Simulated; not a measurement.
Problem. Ir (fcc (Cu type), space group No. 225) is relaxed with plane-wave PAW PBE. What lattice parameters of the conventional cell result?

Solution. a = 3.870 Å.

Measured, for comparison: a (Å) 3.831 [static lattice; 0 K; as given in Daniel Mejia-Rodriguez, S. B. Trickey, Physical review. B. (2018), arXiv:1807.09216] against 3.870. The calculation is for a static lattice.

Space group Fm-3m (fcc (Cu type)). The PBE relaxation kept the symmetry of its start. The run is not spin-polarised. Spin–orbit coupling is left out wherever it is not named.

Potentials: the earlier of the program's two PAW sets.
